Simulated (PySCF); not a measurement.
**MgC (triplet): the SCF solver's settings**

Aim: find out which solver settings change the answer for MgC (triplet).

Computed with PySCF 2.14.0. Level: method and basis as typed in the scripts.

3 further runs of the same task are left out: 3 that didn't finish.

### 1 The system as given

MgC (triplet): 2 atoms, charge 0, spin multiplicity 3.

Bond lengths: Mg1–C2 2.065 Å.

### 2 Base script

input.py

```python
from pyscf import gto, dft

mol = gto.M(
    atom='Mg 0 0 0; C 0 0 2.065',
    basis='6-31g*',
    charge=0,
    spin=2,
    verbose=4,
)
mf = dft.UKS(mol, xc='lda,vwn')
mf.kernel()
mf.stability(internal=True, external=True)
mf.dip_moment()
print('orbital energies (hartree):', [e[max(0, n-3):n+3].round(4) for e, n in zip(mf.mo_energy, mol.nelec)])
```

Command:

```
OMP_NUM_THREADS=1 python input.py
```

Its log is not repeated here.

It gives: E(SCF) = -236.637339 Eh, 12 cycles, ⟨S²⟩ = 2.360, μ = 2.80 D, internal stable; real -> complex stable; UHF/UKS -> GHF/GKS unstable.

⟨S²⟩ = 2.36 against 2.00 for a pure state: the determinant is spin-contaminated. The bond length is a typed value, not an optimised one. The triplet is typed in the script; nothing here shows that it is the ground state.

### 3 Cycle limit 200

Variant 1 changes cycle limit: 50 → 200.

Edit input.py of step 2 so:

```diff
@@ -10,2 +10,3 @@
 mf = dft.UKS(mol, xc='lda,vwn')
+mf.max_cycle = 200
 mf.kernel()
```

Command:

```
OMP_NUM_THREADS=1 python input.py
```

What it wrote:

```text
PySCF version 2.14.0

[INPUT] verbose = 4
[INPUT] num. atoms = 2
[INPUT] num. electrons = 18
[INPUT] charge = 0
[INPUT] spin (= nelec alpha-beta = 2S) = 2
[INPUT] symmetry False subgroup None
[INPUT] Mole.unit = angstrom
[INPUT] Symbol           X                Y                Z      unit          X                Y                Z       unit  Magmom
[INPUT]  1 Mg     0.000000000000   0.000000000000   0.000000000000 AA    0.000000000000   0.000000000000   0.000000000000 Bohr   0.0
[INPUT]  2 C      0.000000000000   0.000000000000   2.065000000000 AA    0.000000000000   0.000000000000   3.902284447227 Bohr   0.0

nuclear repulsion = 18.4507308407942
number of shells = 14
number of NR pGTOs = 78
number of NR cGTOs = 32
basis = 6-31g*
ecp = {}

******** <class 'pyscf.dft.uks.UKS'> ********
method = UKS
initial guess = minao
damping factor = 0
level_shift factor = 0
DIIS = <class 'pyscf.scf.diis.CDIIS'>
diis_start_cycle = 1
diis_space = 8
diis_damp = 0
SCF conv_tol = 1e-09
SCF conv_tol_grad = None
SCF max_cycles = 200
direct_scf = True
direct_scf_tol = 1e-13
number electrons alpha = 10  beta = 8
XC library pyscf.dft.libxc version 7.0.0
    S. Lehtola, C. Steigemann, M. J.T. Oliveira, and M. A.L. Marques.,  SoftwareX 7, 1–5 (2018)
XC functionals = lda,vwn
    P. A. M. Dirac.,  Math. Proc. Cambridge Philos. Soc. 26, 376 (1930)
    F. Bloch.,  Z. Phys. 57, 545 (1929)
    S. H. Vosko, L. Wilk, and M. Nusair.,  Can. J. Phys. 58, 1200 (1980)
radial grids:
    Treutler-Ahlrichs [JCP 102, 346 (1995); DOI:10.1063/1.469408] (M4) radial grids

becke partition: Becke, JCP 88, 2547 (1988); DOI:10.1063/1.454033
pruning grids: <function nwchem_prune>
grids dens level: 3
symmetrized grids: False
atomic radii adjust function: <function treutler_atomic_radii_adjust>
small_rho_cutoff = 0
Set gradient conv threshold to 3.16228e-05
tot grids = 32704
init E= -236.631606420494
[... the frontier-level lines of each cycle are left out ...]

cycle= 1 E= -236.503880153747  delta_E= 0.128  |g|= 0.302  |ddm|= 1.18
cycle= 2 E= -234.876341913233  delta_E= 1.63  |g|= 0.931  |ddm|= 1.69
cycle= 3 E= -236.614964038494  delta_E= -1.74  |g|= 0.132  |ddm|= 1.38
cycle= 4 E= -236.627081572511  delta_E= -0.0121  |g|= 0.0833  |ddm|= 0.151
cycle= 5 E= -236.634314364379  delta_E= -0.00723  |g|= 0.0429  |ddm|= 0.104
cycle= 6 E= -236.637167630275  delta_E= -0.00285  |g|= 0.00422  |ddm|= 0.115
cycle= 7 E= -236.637311224578  delta_E= -0.000144  |g|= 0.0026  |ddm|= 0.035
cycle= 8 E= -236.637325989009  delta_E= -1.48e-05  |g|= 0.00305  |ddm|= 0.0172
cycle= 9 E= -236.637338387389  delta_E= -1.24e-05  |g|= 0.000876  |ddm|= 0.00724
cycle= 10 E= -236.637339437768  delta_E= -1.05e-06  |g|= 0.000108  |ddm|= 0.00233
cycle= 11 E= -236.637339451609  delta_E= -1.38e-08  |g|= 1.79e-05  |ddm|= 0.00024
cycle= 12 E= -236.637339452013  delta_E= -4.04e-10  |g|= 1.67e-06  |ddm|= 3.72e-05
Extra cycle  E= -236.637339451981  delta_E= 3.25e-11  |g|= 6.03e-06  |ddm|= 1.24e-05
converged SCF energy = -236.637339451981  <S^2> = 2.3596092  2S+1 = 3.230857
uhf_internal: lowest eigs of H = [0.09738316 0.09743699 0.10477399]
<class 'pyscf.dft.uks.UKS'> wavefunction is stable in the internal stability analysis
uhf_real2complex: lowest eigs of H = [0.049724   0.049724   0.08481565]
<class 'pyscf.dft.uks.UKS'> wavefunction is stable in the real -> complex stability analysis
uhf_external: lowest eigs of H = [-0.0819167  -0.02483983  0.01278133]
<class 'pyscf.dft.uks.UKS'> wavefunction has an UHF/UKS -> GHF/GKS instability
Dipole moment(X, Y, Z, Debye): -0.00000,  0.00000, -2.80113
orbital energies (hartree): [array([-0.2173, -0.1795, -0.1795, -0.1297, -0.0327, -0.0327]), array([-1.7424, -0.3936, -0.1866, -0.1018, -0.1018, -0.0994])]
```

Wall time 2.3 s (1 thread of Intel Xeon 6975P-C, shared host).

Result: E(SCF) = -236.637339 Eh (no change), 12 cycles, ⟨S²⟩ = 2.360, μ = 2.80 D, internal stable; real -> complex stable; UHF/UKS -> GHF/GKS unstable.

### 4 Point-group symmetry on

Variant 2 changes point-group symmetry: off → on.

Edit input.py of step 2 so:

```diff
@@ -7,2 +7,3 @@
     spin=2,
+    symmetry=True,
     verbose=4,
```

Command:

```
OMP_NUM_THREADS=1 python input.py
```

What it wrote:

```text
[lines on the frontier levels of each cycle are left out]
PySCF version 2.14.0

[INPUT] verbose = 4
[INPUT] num. atoms = 2
[INPUT] num. electrons = 18
[INPUT] charge = 0
[INPUT] spin (= nelec alpha-beta = 2S) = 2
[INPUT] symmetry True subgroup None
[INPUT] Mole.unit = angstrom
[INPUT] Symbol           X                Y                Z      unit          X                Y                Z       unit  Magmom
[INPUT]  1 Mg     0.000000000000   0.000000000000   0.000000000000 AA    0.000000000000   0.000000000000   0.000000000000 Bohr   0.0
[INPUT]  2 C      0.000000000000   0.000000000000   2.065000000000 AA    0.000000000000   0.000000000000   3.902284447227 Bohr   0.0

nuclear repulsion = 18.4507308407942
point group symmetry = Coov
symmetry origin: [0.         0.         1.30076148]
symmetry axis x: [1. 0. 0.]
symmetry axis y: [0. 1. 0.]
symmetry axis z: [0. 0. 1.]
num. orbitals of irrep A1 = 14
num. orbitals of irrep E1x = 7
num. orbitals of irrep E1y = 7
num. orbitals of irrep E2x = 2
num. orbitals of irrep E2y = 2
number of shells = 14
number of NR pGTOs = 78
number of NR cGTOs = 32
basis = 6-31g*
ecp = {}

******** <class 'pyscf.dft.uks_symm.SymAdaptedUKS'> ********
method = SymAdaptedUKS
initial guess = minao
damping factor = 0
level_shift factor = 0
DIIS = <class 'pyscf.scf.diis.CDIIS'>
diis_start_cycle = 1
diis_space = 8
diis_damp = 0
SCF conv_tol = 1e-09
SCF conv_tol_grad = None
SCF max_cycles = 50
direct_scf = True
direct_scf_tol = 1e-13
number electrons alpha = 10  beta = 8
XC library pyscf.dft.libxc version 7.0.0
    S. Lehtola, C. Steigemann, M. J.T. Oliveira, and M. A.L. Marques.,  SoftwareX 7, 1–5 (2018)
XC functionals = lda,vwn
    P. A. M. Dirac.,  Math. Proc. Cambridge Philos. Soc. 26, 376 (1930)
    F. Bloch.,  Z. Phys. 57, 545 (1929)
    S. H. Vosko, L. Wilk, and M. Nusair.,  Can. J. Phys. 58, 1200 (1980)
radial grids:
    Treutler-Ahlrichs [JCP 102, 346 (1995); DOI:10.1063/1.469408] (M4) radial grids

becke partition: Becke, JCP 88, 2547 (1988); DOI:10.1063/1.454033
pruning grids: <function nwchem_prune>
grids dens level: 3
symmetrized grids: True
atomic radii adjust function: <function treutler_atomic_radii_adjust>
small_rho_cutoff = 0
Freeze 0 electrons in irreps []
    18 free electrons in irreps A1 E1x E1y E2x E2y
Set gradient conv threshold to 3.16228e-05
tot grids = 32704
init E= -236.631606420494

cycle= 1 E= -236.503880153747  delta_E= 0.128  |g|= 0.302  |ddm|= 1.18
cycle= 2 E= -234.876341913233  delta_E= 1.63  |g|= 0.931  |ddm|= 1.69
cycle= 3 E= -236.614964038494  delta_E= -1.74  |g|= 0.132  |ddm|= 1.38
cycle= 4 E= -236.627081572512  delta_E= -0.0121  |g|= 0.0833  |ddm|= 0.151
cycle= 5 E= -236.634314364379  delta_E= -0.00723  |g|= 0.0429  |ddm|= 0.104
cycle= 6 E= -236.637167630275  delta_E= -0.00285  |g|= 0.00422  |ddm|= 0.115
cycle= 7 E= -236.637311224578  delta_E= -0.000144  |g|= 0.0026  |ddm|= 0.035
cycle= 8 E= -236.637325989009  delta_E= -1.48e-05  |g|= 0.00305  |ddm|= 0.0172
cycle= 9 E= -236.637338387389  delta_E= -1.24e-05  |g|= 0.000876  |ddm|= 0.00724
cycle= 10 E= -236.637339437768  delta_E= -1.05e-06  |g|= 0.000108  |ddm|= 0.00233
cycle= 11 E= -236.63733945161  delta_E= -1.38e-08  |g|= 1.79e-05  |ddm|= 0.00024
cycle= 12 E= -236.637339452013  delta_E= -4.04e-10  |g|= 1.67e-06  |ddm|= 3.72e-05
Extra cycle  E= -236.637339451981  delta_E= 3.26e-11  |g|= 6.03e-06  |ddm|= 1.24e-05
converged SCF energy = -236.637339451981  <S^2> = 2.3596092  2S+1 = 3.230857
uhf_internal: lowest eigs of H = [0.10476982 0.26057512 0.39995698]
<class 'pyscf.dft.uks_symm.SymAdaptedUKS'> wavefunction is stable in the internal stability analysis

WARN: QR decomposition removed 1 vectors.

uhf_real2complex: lowest eigs of H = [-3.15352933e-18  8.73578863e-02  1.46744920e-01]
<class 'pyscf.dft.uks_symm.SymAdaptedUKS'> wavefunction is stable in the real -> complex stability analysis
uhf_external: lowest eigs of H = [-0.08141166 -0.02646551  0.06246193]
<class 'pyscf.dft.uks_symm.SymAdaptedUKS'> wavefunction has an UHF/UKS -> GHF/GKS instability
Dipole moment(X, Y, Z, Debye):  0.00000,  0.00000, -2.80113
orbital energies (hartree): [array([-0.2173, -0.1795, -0.1795, -0.1297, -0.0327, -0.0327]), array([-1.7424, -0.3936, -0.1866, -0.1018, -0.1018, -0.0994])]
```

Run time: 1.8 s. Hardware: 1 thread of Intel Xeon 6975P-C, shared host.

This run: E(SCF) = -236.637339 Eh (no change), 12 cycles, ⟨S²⟩ = 2.360, μ = 2.80 D, internal stable; real -> complex stable; UHF/UKS -> GHF/GKS unstable (within the imposed point group only).

With symmetry on, only rotations that keep the point group are tested. A lower solution that breaks the symmetry may exist.

### 5 Second-order solver on

Variant 3 changes second-order solver: off → on.

Edit input.py of step 2 so:

```diff
@@ -10,2 +10,3 @@
 mf = dft.UKS(mol, xc='lda,vwn')
+mf = mf.newton()
 mf.kernel()
```

Command:

```
OMP_NUM_THREADS=1 python input.py
```

What it wrote:

```text
PySCF version 2.14.0

[INPUT] verbose = 4
[INPUT] num. atoms = 2
[INPUT] num. electrons = 18
[INPUT] charge = 0
[INPUT] spin (= nelec alpha-beta = 2S) = 2
[INPUT] symmetry False subgroup None
[INPUT] Mole.unit = angstrom
[INPUT] Symbol           X                Y                Z      unit          X                Y                Z       unit  Magmom
[INPUT]  1 Mg     0.000000000000   0.000000000000   0.000000000000 AA    0.000000000000   0.000000000000   0.000000000000 Bohr   0.0
[INPUT]  2 C      0.000000000000   0.000000000000   2.065000000000 AA    0.000000000000   0.000000000000   3.902284447227 Bohr   0.0

nuclear repulsion = 18.4507308407942
number of shells = 14
number of NR pGTOs = 78
number of NR cGTOs = 32
basis = 6-31g*
ecp = {}

******** <class 'pyscf.soscf.newton_ah.SecondOrderUKS'> ********
method = SecondOrderUKS
initial guess = minao
damping factor = 0
level_shift factor = 0
DIIS = <class 'pyscf.scf.diis.CDIIS'>
diis_start_cycle = 1
diis_space = 8
diis_damp = 0
SCF conv_tol = 1e-09
SCF conv_tol_grad = None
SCF max_cycles = 50
direct_scf = True
direct_scf_tol = 1e-13
number electrons alpha = 10  beta = 8
XC library pyscf.dft.libxc version 7.0.0
    S. Lehtola, C. Steigemann, M. J.T. Oliveira, and M. A.L. Marques.,  SoftwareX 7, 1–5 (2018)
XC functionals = lda,vwn
    P. A. M. Dirac.,  Math. Proc. Cambridge Philos. Soc. 26, 376 (1930)
    F. Bloch.,  Z. Phys. 57, 545 (1929)
    S. H. Vosko, L. Wilk, and M. Nusair.,  Can. J. Phys. 58, 1200 (1980)
radial grids:
    Treutler-Ahlrichs [JCP 102, 346 (1995); DOI:10.1063/1.469408] (M4) radial grids

becke partition: Becke, JCP 88, 2547 (1988); DOI:10.1063/1.454033
pruning grids: <function nwchem_prune>
grids dens level: 3
symmetrized grids: False
atomic radii adjust function: <function treutler_atomic_radii_adjust>
small_rho_cutoff = 0
******** <class 'pyscf.dft.uks.UKS'> Newton solver flags ********
SCF tol = 1e-09
conv_tol_grad = None
max. SCF cycles = 50
direct_scf = True
direct_scf_tol = 1e-13
max_cycle_inner = 12
max_stepsize = 0.05
ah_start_tol = 1e+09
ah_level_shift = 0
ah_conv_tol = 1e-12
ah_lindep = 1e-14
ah_start_cycle = 1
ah_max_cycle = 40
ah_grad_trust_region = 2.5
kf_interval = 4
kf_trust_region = 5
canonicalization = True
Set conv_tol_grad to 3.16228e-05
tot grids = 32704
[... the frontier-level lines of each cycle are left out ...]

Initial guess E= -236.503880153747  |g|= 0.302065
macro= 0  E= -236.611794442312  delta_E= -0.107914  |g|= 0.114617  3 KF 19 JK
macro= 1  E= -236.637068876549  delta_E= -0.0252744  |g|= 0.0276947  3 KF 9 JK
macro= 2  E= -236.637339439878  delta_E= -0.000270563  |g|= 0.000805752  2 KF 9 JK
macro= 3  E= -236.637339451971  delta_E= -1.20926e-08  |g|= 4.67108e-05  1 KF 5 JK
macro= 4  E= -236.637339451971  delta_E= -1.7053e-13  |g|= 6.55272e-06  1 KF 2 JK
Canonicalize SCF orbitals
macro X = 5  E=-236.637339451971  |g|= 6.55272e-06  total 11 KF 50 JK
converged SCF energy = -236.637339451971  <S^2> = 2.3596158  2S+1 = 3.2308611
uhf_internal: lowest eigs of H = [0.09737691 0.09737964 0.10477114]
<class 'pyscf.soscf.newton_ah.SecondOrderUKS'> wavefunction is stable in the internal stability analysis

WARN: Not enough eigenvectors (len(x0)=1, nroots=3)

uhf_real2complex: lowest eigs of H = [0.19420229]
<class 'pyscf.soscf.newton_ah.SecondOrderUKS'> wavefunction is stable in the real -> complex stability analysis
uhf_external: lowest eigs of H = [-0.08053049 -0.02526162  0.01291308]
<class 'pyscf.soscf.newton_ah.SecondOrderUKS'> wavefunction has an UHF/UKS -> GHF/GKS instability
Dipole moment(X, Y, Z, Debye): -0.00000,  0.00000, -2.80089
orbital energies (hartree): [array([-0.2173, -0.1795, -0.1795, -0.1297, -0.0327, -0.0327]), array([-1.7424, -0.3936, -0.1866, -0.1018, -0.1018, -0.0994])]
```

It took 2.9 s on 1 thread of Intel Xeon 6975P-C, shared host.

This run: E(SCF) = -236.637339 Eh (no change), 5 macro-iterations, ⟨S²⟩ = 2.360, μ = 2.80 D, internal stable; real -> complex stable; UHF/UKS -> GHF/GKS unstable.

### 6 Side by side

```csv
run,E(SCF) (hartree),from base (eV),cycles,"gap, α spin (eV)",SCF dipole (D),after the SCF
base,-236.637339,0,12,1.36,2.80,unstable: UHF/UKS -> GHF/GKS
cycle limit 200,-236.637339,0.0000,12,1.36,2.80,unstable: UHF/UKS -> GHF/GKS
point-group symmetry on,-236.637339,0.0000,12,1.36,2.80,unstable: UHF/UKS -> GHF/GKS (point group kept)
second-order solver on,-236.637339,0.0000,5 macro,1.36,2.80,unstable: UHF/UKS -> GHF/GKS
```

Wall time on 1 thread of Intel Xeon 6975P-C, shared host, start-up included: base 2.4 s; cycle limit 200 2.3 s; point-group symmetry on 1.8 s; second-order solver on 2.9 s.

Distance from each run's final energy (log10 hartree) by cycle:

| run | cycle 1 | cycle 2 | cycle 3 | cycle 5 | cycle 8 | cycle 12 |
| --- | --- | --- | --- | --- | --- | --- |
| base | -0.9 | 0.2 | -1.7 | -2.5 | -4.9 | -10.5 |
| cycle limit 200 | -0.9 | 0.2 | -1.7 | -2.5 | -4.9 | -10.5 |
| point-group symmetry on | -0.9 | 0.2 | -1.7 | -2.5 | -4.9 | -10.5 |
| second-order solver on | -1.6 | -3.6 | -7.9 | < -11 | done | done |

In words: With cycle limit 200 or point-group symmetry on or second-order solver on the SCF ends at the base energy. With cycle limit 200, point-group symmetry on the path hardly changes: 12 cycles against 12.
